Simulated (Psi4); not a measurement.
# SiH3Cl (chlorosilane): HF/aug-cc-pVDZ

What is the vertical singlet–triplet gap of SiH3Cl (chlorosilane) at HF/aug-cc-pVDZ? 

Program for the calculation: Psi4 1.11.

8 further runs of the same task are left out: 6 that didn't finish, 2 set aside as unsound or not needed. Runs told in other sessions of the task aren't counted.

**The experiment to reproduce.**

NIST CCCBDB quotes, for the gas: dipole moment 1.31 D.

The runs below are set against these values where they give the same quantity.

## (1) Starting point

SiH3Cl: 5 atoms, total charge 0, spin state singlet. SMILES: `[SiH3]Cl`. Geometry: relaxed at PBE0-D4/def2-TZVP.

Bond lengths: Si1–Cl2 2.054 Å, Si1–H3 1.481 Å, Si1–H4 1.481 Å, Si1–H5 1.481 Å. Angles: Cl2–Si1–H3 108.5°, Cl2–Si1–H4 108.5°, Cl2–Si1–H5 108.5°, H3–Si1–H4 110.4°, H3–Si1–H5 110.4°, H4–Si1–H5 110.4°.

## (2) Energy and forces at HF/aug-cc-pVDZ

The input, calc.inp:

```
memory 1600 MB

molecule {
  0 1
  Si    -0.112000     0.018600    -0.030900
  Cl     1.838300    -0.513500     0.329900
  H     -0.950900    -0.488300     1.079100
  H     -0.534700    -0.585700    -1.314900
  H     -0.190800     1.495400    -0.104700
  symmetry c1
  no_reorient
  no_com
}

set {
  basis         aug-cc-pVDZ
  puream        true
  e_convergence 1e-09
  d_convergence 1e-08
  scf_type      pk
}

result, w = gradient("scf", return_wfn=True)
oeprop(w, "LOWDIN_CHARGES", "WIBERG_LOWDIN_INDICES", "QUADRUPOLE")
print_variables()
```

Started as:

```console
$ psi4 -i calc.inp -o calc.out -n 1
```

calc.out:

```text
[...]
  Running in c1 symmetry.
[...]
  Nuclear repulsion =   86.337218216617615
[...]
  Multiplicity = 1
[...]
  Nalpha       = 17
  Nbeta        = 17
[...]
    Number of basis functions: 81
[...]
   @RHF iter   1:  -750.20261462605208   -3.77230e-01   1.72363e-03 DIIS/ADIIS
[...]
   @RHF iter  10:  -750.22554075706194   -2.61480e-12   1.43834e-09 DIIS
[...]
    Orbital Energies [Eh]
    ---------------------
    Doubly Occupied:
       1A   -104.828706     2A    -68.836850     3A    -10.557329
       4A     -8.024599     5A     -8.021953     6A     -8.021953
       7A     -6.180548     8A     -4.287705     9A     -4.286098
      10A     -4.286098    11A     -1.101954    12A     -0.734930
      13A     -0.530749    14A     -0.530744    15A     -0.530732
      16A     -0.451425    17A     -0.451418
[...]
  @RHF Final Energy:  -750.22554075706194
   => Energetics <=
    Nuclear Repulsion Energy =             86.3372182166176145
    One-Electron Energy =               -1209.7979366342749472
    Two-Electron Energy =                 373.2351776605954115
    Total Energy =                       -750.2255407570619354
[...]
  -Total Gradient:
     Atom            X                  Y                   Z
    ------   -----------------  -----------------  -----------------
       1        0.016483357031    -0.004484500603     0.003013639227
       2       -0.014476635508     0.003947741529    -0.002674993988
       3       -0.000775776535     0.000011839907     0.000197128837
       4       -0.000657750074     0.000002155109    -0.000415132263
       5       -0.000573194908     0.000522764067    -0.000120641813
[...]
 Multipole Moments:
 ------------------------------------------------------------------------------------
     Multipole            Electronic (a.u.)      Nuclear  (a.u.)        Total (a.u.)
 ------------------------------------------------------------------------------------
 L = 1.  Multiply by 2.5417464519 to convert [e a0] to [Debye]
 Dipole X            :        -53.5034376           52.9249927           -0.5784449
 Dipole Y            :         15.3658111          -15.2079489            0.1578621
 Dipole Z            :         -9.2442950            9.1372038           -0.1070912
 Magnitude           :                                                    0.6090874
 L = 2.  Multiply by 1.3450342976 to convert [e a0^2] to [Debye ang]
 Quadrupole XX       :       -232.5923997          210.1608529          -22.4315468
 Quadrupole XY       :         56.0437751          -55.6530053            0.3907699
[...]
```


## (3) The triplet

The input, clh3si.xyz:

```xyz
5
ClH3Si
Si    -0.112000     0.018600    -0.030900
Cl     1.838300    -0.513500     0.329900
H     -0.950900    -0.488300     1.079100
H     -0.534700    -0.585700    -1.314900
H     -0.190800     1.495400    -0.104700
```

The input, run.py:

```python
import psi4

psi4.set_memory(1600000000)
psi4.set_num_threads(1)
psi4.set_output_file('output.dat', False)

with open('clh3si.xyz') as f:
    atoms = ''.join(f.readlines()[2:])
mol = psi4.geometry('0 3\n' + atoms + 'symmetry c1')

psi4.set_options({
    'basis': 'aug-cc-pVDZ',
    'reference': 'uhf',
    'puream': True,
    'e_convergence': 1e-09,
    'd_convergence': 1e-08,
    'scf_type': 'pk',
    'maxiter': 100,
})

energy_value, wavefunction = psi4.gradient('scf', molecule=mol, return_wfn=True)
psi4.oeprop(wavefunction, 'MULLIKEN_CHARGES', 'MAYER_INDICES', 'LOWDIN_CHARGES')
print('gradient / Eh bohr^-1')
print(energy_value.np.round(6))
print(f'energy = {wavefunction.energy():.10f} Eh')
```

Started as:

```console
$ python run.py
```

output.dat:

```text
[...]
  Running in c1 symmetry.
[...]
  Nuclear repulsion =   86.337218216617615
[...]
  Multiplicity = 3
[...]
  Nalpha       = 18
  Nbeta        = 16
[...]
    Number of basis functions: 81
[...]
   @UHF iter   1:  -749.90271392998409   -7.73296e-02   1.75560e-03 ADIIS/DIIS
[...]
   @UHF iter  23:  -749.94999358713176   -9.32232e-12   7.14590e-09 DIIS
[...]
   @S^2 Observed:                2.012529110E+00
[...]
    Orbital Energies [Eh]
    ---------------------
    Alpha Occupied:
       1A   -104.990077     2A    -68.810486     3A    -10.719236
       4A     -8.201540     5A     -8.180079     6A     -8.176353
       7A     -6.162172     8A     -4.272751     9A     -4.265437
      10A     -4.265221    11A     -1.278575    12A     -0.781470
      13A     -0.689431    14A     -0.624295    15A     -0.621171
      16A     -0.502520    17A     -0.485949    18A     -0.138141
    Alpha Virtual:
      19A      0.034547    20A      0.051777    21A      0.054275
      22A      0.074664    23A      0.087689    24A      0.089392
      25A      0.097380    26A      0.121245    27A      0.128883
[...]
  @UHF Final Energy:  -749.94999358713176
   => Energetics <=
    Nuclear Repulsion Energy =             86.3372182166176145
    One-Electron Energy =               -1207.4409006787909675
    Two-Electron Energy =                 371.1536888750414391
    Total Energy =                       -749.9499935871318712
  UHF NO Occupations:
  HONO-2 :   16  A 1.9963866
  HONO-1 :   17  A 1.0000000
  HONO-0 :   18  A 1.0000000
  LUNO+0 :   19  A 0.0036134
  LUNO+1 :   20  A 0.0014838
[...]
 Multipole Moments:
 ------------------------------------------------------------------------------------
     Multipole            Electronic (a.u.)      Nuclear  (a.u.)        Total (a.u.)
 ------------------------------------------------------------------------------------
 L = 1.  Multiply by 2.5417464519 to convert [e a0] to [Debye]
 Dipole X            :          5.8584281           -4.9863142            0.8721140
 Dipole Y            :         -1.6194411            1.3603234           -0.2591177
 Dipole Z            :          1.1218633           -0.9222995            0.1995638
 Magnitude           :                                                    0.9314239
[...]
  -Total Gradient:
     Atom            X                  Y                   Z
    ------   -----------------  -----------------  -----------------
       1        0.137272644952    -0.041873616546     0.033291068698
       2       -0.122359737051     0.035104086000    -0.025720713437
       3       -0.006331285553     0.003860675200    -0.004884683474
       4       -0.004117974716     0.002274292126    -0.000858976659
       5       -0.004463647637     0.000634563221    -0.001826695131
[...]
  Mulliken Charges: (a.u.)
   Center  Symbol    Alpha    Beta     Spin     Total
       1    SI     7.65031  6.57729  1.07302 -0.22760
       2    CL     8.85738  7.92965  0.92773  0.21297
       3     H     0.52372  0.46704  0.05668  0.00925
       4     H     0.48387  0.51350 -0.02963  0.00264
       5     H     0.48473  0.51252 -0.02779  0.00275
   Total alpha = 18.00000, Total beta = 16.00000, Total charge =  0.00000
  Lowdin Charges: (a.u.)
   Center  Symbol    Alpha    Beta     Spin     Total
       1    SI     7.27112  6.63095  0.64017  0.09793
[...]
```

On the terminal:

```text
gradient / Eh bohr^-1
[[ 0.137273 -0.041874  0.033291]
 [-0.12236   0.035104 -0.025721]
 [-0.006331  0.003861 -0.004885]
 [-0.004118  0.002274 -0.000859]
 [-0.004464  0.000635 -0.001827]]
energy = -749.9499935871 Eh
```


## (4) Results

At HF/aug-cc-pVDZ:

| quantity | value |
| --- | --- |
| singlet: total energy | -750.22554 Eh |
| singlet: dipole moment | 1.55 D |
| singlet: HOMO energy | -12.28 eV |
| singlet: LUMO energy | 1.04 eV |
| singlet: HOMO–LUMO gap | 13.33 eV |
| singlet: largest force on an atom | 0.892 eV/Å |
| triplet: total energy | -749.94999 Eh |
| triplet: dipole moment | 2.37 D |
| triplet: HOMO energy (highest over α and β) | -3.76 eV |
| triplet: ⟨S²⟩ | 2.013 |
| triplet: largest force on an atom | 7.576 eV/Å |
| vertical energy of the triplet above the singlet | 7.498 eV |

**Reading.** At this shape the triplet lies 7.50 eV (173 kcal/mol) above the singlet. The largest force (singlet) is 0.89 eV/Å: the shape isn't a stationary point for this species at this level. At HF/aug-cc-pVDZ: The measured dipole moment is 1.31 D (NIST CCCBDB); the computed value is 0.24 D (18 %) too high. Mulliken charges (triplet) run from -0.23 on Si1 to +0.21 on Cl2; in a basis this large or diffuse they mean little.

Cost: of two timed runs behind this (inputs of 5 atoms), the shorter took 27 s of wall time and the longer 34 s, on one thread of Intel Xeon Platinum 8259CL (Skylake/Cascade Lake). The hosts were shared with other jobs, which can slow a run.
